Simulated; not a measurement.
# SiH₃ (doublet): inputs that go wrong at distance H1–H2 along a hydrogen transfer = 1.179 Å

2 inputs are run for SiH₃ (doublet) as typed; the log has to tell whether the result can be used and what must change.

Computed with an electronic-structure code, Gaussian basis. Level: the settings change from run to run.

8 further runs of the same task are left out: 1 for a mislabelled method, 6 that didn't finish, 1 set aside as unsound or not needed.

## Step 1: What is computed

The geometry derives from fragments relaxed apart (PBE0/def2-TZVP) and kept rigid, so it is no stationary point. A hydrogen atom is moved between rigid fragments.

4 atoms, charge 0, spin multiplicity 2.

Atoms are counted from 1 here; the program's logs count them from 0.

Bond lengths: H2–Si3 1.613 Å, Si3–H4 1.532 Å. Angles: H2–Si3–H4 105.0°.

Coordinates:

```xyz
4
H3Si
H    -2.6621    0.0479    0.0000
H    -1.4831    0.0479    0.0000
Si    0.1299    0.0479    0.0000
H     0.5263   -1.4316    0.0000
```

## Step 2: Attempt 1

Contents of in.yaml:

```yaml
crystal:
  periodic: [false, false, false]
  atoms:
    - {symbol: H, position_ang: [-2.662123, 0.047936, 0.000000]}
    - {symbol: H, position_ang: [-1.483123, 0.047936, 0.000000]}
    - {symbol: Si, position_ang: [0.129877, 0.047936, 0.000000]}
    - {symbol: H, position_ang: [0.526312, -1.431577, 0.000000]}
basis:
  gaussian: {orbitals: STO-3G, point_charges: [{charge: 1.00, position_ang: [5.165, 0.777, -0.876]}]}
magnetization: {spin_polarized: false, initial_magnetization: 1}
correlation: {active_space: {ras: {orbitals: [3, 1, 3], electrons: 8, max_holes: 2, max_particles: 2}, fixed_orbitals: true}}
```

Launch:

```bash
> dft run in.yaml --threads 1 --pin off --events-out ev --progress --plain --max-ram 2393MiB
```

The program printed:

```text
Functional definition: HF
  name "HF"
  cite "Fock, Z. Phys. 61, 126 (1930) doi:10.1007/BF01340294"
  parent pbe
  exchange = exact_x
  correlation = 0
129 factors; integrals over basis functions are off by at most 3.4e-5 eV
mean field evaluation 1: about -7811.0973 eV, gradient 8.7e0 eV
mean field evaluation 2: about -7811.1210 eV, gradient 8.7e0 eV
mean field evaluation 4: about -7812.1761 eV, gradient 1.8e0 eV
mean field evaluation 8: about -7812.3525 eV, gradient 1.2e-3 eV
mean field evaluation 16: about -7811.2404 eV, gradient 1.0e0 eV
mean field evaluation 32: about -7812.1917 eV, gradient 1.6e0 eV
mean field -7812.35247491 eV, -287.0986580504 hartree, gradient 1.9e-6 eV, S^2 0.750000; 3 other end points of the search recorded, 0 dependent functions left out
reference -7812.35247491 eV, -287.0986580504 hartree; 9, 8 occupied and 3, 4 virtual orbitals, 129 factors
Error: 8 electrons in 7 orbitals form no window around the highest filled level of the reference
```

Wall time 0.09 s (1 thread of Arm Neoverse V1, shared host).

Diagnosis: The run stopped with an error. The electron count of the restricted space is wrong. Cure: count the correlated electrons again.

## Step 3: Attempt 2

Contents of in.yaml:

```yaml
crystal:
  periodic: [false, false, false]
  atoms:
    - {symbol: H, position_ang: [-1.433123, 0.097936, 0.000000]}
    - {symbol: H, position_ang: [-1.483123, 0.047936, 0.000000]}
    - {symbol: Si, position_ang: [0.129877, 0.047936, 0.000000]}
    - {symbol: H, position_ang: [0.526312, -1.431577, 0.000000]}
basis:
  gaussian: {orbitals: def2-mTZVP}
magnetization: {spin_polarized: true, initial_magnetization: 1}
correlation: {method: ccsd_t, electrons: all, diis_vectors: 12}
scf: {omitted_lower_state_checks: [cluster_reference]}
```

Same command.

The program printed (excerpt; [...] marks lines left out):

```text
Functional definition: HF
  name "HF"
  cite "Fock, Z. Phys. 61, 126 (1930) doi:10.1007/BF01340294"
  parent pbe
[...]
288 factors; integrals over basis functions are off by at most 7.4e-4 eV
[...]
mean field -7746.19196109 eV, -284.6673040124 hartree, gradient 6.2e-6 eV, S^2 0.775592; 0 other end points of the search recorded, 0 dependent functions left out
reference -7746.19196109 eV, -284.6673040124 hartree; 9, 8 occupied and 22, 23 virtual orbitals, 288 factors
second order -2.82930610 eV of doubles, -0.00000000 eV of singles
cycle   1  -3.24631350 eV  change   -4.2e-1 eV  update   5.6e-2
[...]
cycle  10  -3.46774159 eV  change   -1.5e-5 eV  update   1.3e-5
perturbative correction -0.06517593 eV, -0.0023951711 hartree
Total energy: -7749.72487861 eV, -284.7971363366 hartree
Checks for a lower state left out: cluster_reference
```

It took 0.84 s on 1 thread of Arm Neoverse V1, shared host.

What is wrong: The run converged, which proves nothing about the input. One atom lies on top of another. The shortest distance is 0.07 Å, against 1.18 Å in the geometry of step 1. Its energy belongs to another geometry. Cure: restore its position.

## Step 4: How the runs ended

```
attempt                      level                ended                                                cause    time
      1                CISD/STO-3G  stopped by an error  the electron count of the restricted space is wrong  0.09 s
      2  CCSD(T) on UHF/def2-mTZVP            converged                      one atom lies on top of another  0.84 s
```

1 stopped by an error, 1 converged. The input that converges on a wrong geometry or spin is the dangerous one: no error points at it, so geometry and ⟨S²⟩ have to be checked.
